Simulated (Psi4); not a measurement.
**TPSS/def2-TZVPP run of CHFO (formyl fluoride)**

Aim: the vertical singlet–triplet gap of CHFO (formyl fluoride) at TPSS/def2-TZVPP, from 2 runs. 

The results are computed with Psi4 1.11.

1 further run of the same task is left out (set aside as unsound or not needed).

**Measured values to compare with.**

From NIST CCCBDB, for the gas: dipole moment 2.02 D.

How close the calculation comes is told below.

### 1 The molecule

CHFO: 4 atoms, total charge 0, spin state singlet. As SMILES, `O=CF`. The coordinates come from a PBE0-D4/def2-TZVP relaxation.

Bond lengths: O1–C2 1.174 Å, C2–F3 1.336 Å, C2–H4 1.097 Å. Angles: O1–C2–F3 122.9°, O1–C2–H4 127.8°, F3–C2–H4 109.3°.

### 2 Energy and gradient at TPSS/def2-TZVPP

Contents of job.dat:

```
memory 2200 MB

molecule {
  0 1
  O     -0.889340     0.201180     0.827740
  C     -0.046400     0.067520     0.021620
  F      0.585200    -1.091810    -0.181820
  H      0.350540     0.823120    -0.667550
  symmetry c1
}

set basis def2-TZVPP
set reference rks
set puream true
set e_convergence 1e-09
set d_convergence 1e-08
set scf_type pk
set dft_radial_points 99
set dft_spherical_points 590

result, w = gradient('tpss', return_wfn=True)
oeprop(w, 'WIBERG_LOWDIN_INDICES', 'DIPOLE', 'MULLIKEN_CHARGES')
```

On the command line:

```
$ psi4 job.dat job.out -n 1
```

job.out:

```text
[...]
  Running in c1 symmetry.
[...]
  Nuclear repulsion =   67.665503781209736
[...]
  Multiplicity = 1
[...]
  Nalpha       = 12
  Nbeta        = 12
[...]
    Number of basis functions: 107
[...]
   @RKS iter   1:  -213.73121215413312   -1.90153e-01   6.21670e-03 DIIS/ADIIS
[...]
   @RKS iter  11:  -213.88755703419670   -2.38742e-12   3.08550e-09 DIIS
[...]
    Orbital Energies [Eh]
    ---------------------
    Doubly Occupied:
       1A    -24.451734     2A    -18.919339     3A    -10.155801
       4A     -1.190089     5A     -1.025721     6A     -0.616172
       7A     -0.523744     8A     -0.462725     9A     -0.453269
      10A     -0.370886    11A     -0.356137    12A     -0.289670
[...]
  @RKS Final Energy:  -213.88755703419670
   => Energetics <=
    Nuclear Repulsion Energy =             67.6655037812097362
    One-Electron Energy =                -428.4651349092692953
    Two-Electron Energy =                 171.7766828006537025
    DFT Exchange-Correlation Energy =     -24.8646087067908432
    Empirical Dispersion Energy =           0.0000000000000000
    VV10 Nonlocal Energy =                  0.0000000000000000
    Total Energy =                       -213.8875570341967034
[...]
  -Total Gradient:
     Atom            X                  Y                   Z
    ------   -----------------  -----------------  -----------------
       1        0.016933308900    -0.003174238134    -0.016008853829
       2       -0.007285574138    -0.011864136426     0.011891711068
       3       -0.009042937505     0.015490589004     0.003331675567
       4       -0.000604426898    -0.000471586173     0.000792416718
[...]
 Multipole Moments:
 ------------------------------------------------------------------------------------
     Multipole            Electronic (a.u.)      Nuclear  (a.u.)        Total (a.u.)
 ------------------------------------------------------------------------------------
 L = 1.  Multiply by 2.5417464519 to convert [e a0] to [Debye]
 Dipole X            :          0.6365214           -0.2277781            0.4087433
 Dipole Y            :         -1.4336253            1.8022228            0.3685975
 Dipole Z            :         -0.1047024           -0.4500990           -0.5548013
 Magnitude           :                                                    0.7814984
[...]
  Mulliken Charges: (a.u.)
   Center  Symbol    Alpha    Beta     Spin     Total
       1     O     4.08766  4.08766  0.00000 -0.17533
       2     C     2.87715  2.87715  0.00000  0.24569
       3     F     4.56691  4.56691  0.00000 -0.13382
       4     H     0.46827  0.46827  0.00000  0.06346
   Total alpha = 12.00000, Total beta = 12.00000, Total charge =  0.00000
  Wiberg Bond Indices using Orthogonal Lowdin Orbitals:
[...]
```

It took 26 s on 1 thread of Intel Xeon 6975P-C (Granite Rapids), shared host; peak memory 0.98 GiB.

### 3 The triplet: the energy at UTPSS/def2-TZVPP

Contents of calc.py:

```python
import psi4

psi4.set_memory('2200 MB')
psi4.set_num_threads(1)
psi4.core.set_output_file('output.dat', False)

geom = psi4.geometry("""
0 3
O     -0.889340     0.201180     0.827740
C     -0.046400     0.067520     0.021620
F      0.585200    -1.091810    -0.181820
H      0.350540     0.823120    -0.667550
symmetry c1
no_reorient
no_com
""")

psi4.set_options({
    'basis': 'def2-TZVPP',
    'reference': 'uks',
    'puream': True,
    'e_convergence': 1e-09,
    'd_convergence': 1e-08,
    'scf_type': 'pk',
    'dft_radial_points': 99,
    'dft_spherical_points': 590,
    'maxiter': 100,
})

e, wfn = psi4.energy("tpss", return_wfn=True)
print(f'total energy {e:.8f} hartree = {e * 27.211386:.5f} eV')
```

On the command line:

```
$ python calc.py
```

output.dat:

```text
[...]
  Running in c1 symmetry.
[...]
  Nuclear repulsion =   67.665503781209750
[...]
  Multiplicity = 3
[...]
  Nalpha       = 13
  Nbeta        = 11
[...]
    Number of basis functions: 107
[...]
   @UKS iter   1:  -213.55329735915751   -1.22381e-02   5.23901e-03 ADIIS/DIIS
[...]
   @UKS iter  13:  -213.68927299402102   -3.52429e-12   6.87300e-09 DIIS
[...]
   @S^2 Observed:                2.004913849E+00
[...]
    Orbital Energies [Eh]
    ---------------------
    Alpha Occupied:
       1A    -24.444804     2A    -18.994811     3A    -10.090858
       4A     -1.184688     5A     -1.084909     6A     -0.614902
       7A     -0.539357     8A     -0.494549     9A     -0.472543
      10A     -0.384875    11A     -0.380565    12A     -0.365000
      13A     -0.097112
    Alpha Virtual:
      14A      0.048777    15A      0.078998    16A      0.108570
      17A      0.178053    18A      0.224394    19A      0.254244
      20A      0.354156    21A      0.370321    22A      0.432577
      23A      0.444126    24A      0.458968    25A      0.528343
[...]
  @UKS Final Energy:  -213.68927299402102
   => Energetics <=
    Nuclear Repulsion Energy =             67.6655037812097504
    One-Electron Energy =                -428.1542790164216967
    Two-Electron Energy =                 171.6935196611947276
    DFT Exchange-Correlation Energy =     -24.8940174200037987
    Empirical Dispersion Energy =           0.0000000000000000
    VV10 Nonlocal Energy =                  0.0000000000000000
    Total Energy =                       -213.6892729940210245
[...]
 Multipole Moments:
 ------------------------------------------------------------------------------------
     Multipole            Electronic (a.u.)      Nuclear  (a.u.)        Total (a.u.)
 ------------------------------------------------------------------------------------
 L = 1.  Multiply by 2.5417464519 to convert [e a0] to [Debye]
 Dipole X            :          3.4360661           -3.3557379            0.0803283
 Dipole Y            :         13.5806712          -13.2065589            0.3741124
 Dipole Z            :         -8.6280795            8.4049538           -0.2231257
 Magnitude           :                                                    0.4429422
[...]
```

On the terminal:

```text
total energy -213.68927299 hartree = -5814.78129 eV
```

Wall time 35 s (1 thread of Intel Xeon 6975P-C (Granite Rapids), shared host); peak memory 0.98 GiB.

### 4 Summary of results

Level: TPSS/def2-TZVPP.

| quantity | value |
| --- | --- |
| singlet: total energy | -213.88756 Eh |
| singlet: dipole moment | 1.99 D |
| singlet: HOMO energy | -7.88 eV |
| singlet: LUMO energy | -1.90 eV |
| singlet: HOMO–LUMO gap | 5.98 eV |
| singlet: largest force on an atom | 1.209 eV/Å |
| triplet: total energy | -213.68927 Eh |
| triplet: dipole moment | 1.13 D |
| triplet: HOMO energy (highest over α and β) | -2.64 eV |
| triplet: ⟨S²⟩ | 2.005 |
| vertical energy of the triplet above the singlet | 5.396 eV |

**Reading.** At this shape the triplet lies 5.40 eV (124 kcal/mol) above the singlet. The largest force (singlet) is 1.21 eV/Å: the shape isn't a stationary point for this species at this level. Mulliken charges (singlet) run from -0.18 on O1 to +0.25 on C2. At TPSS/def2-TZVPP: Experiment gives 2.02 D for the dipole moment (NIST CCCBDB), so the computed value is 0.03 D (1.7 %) too low.
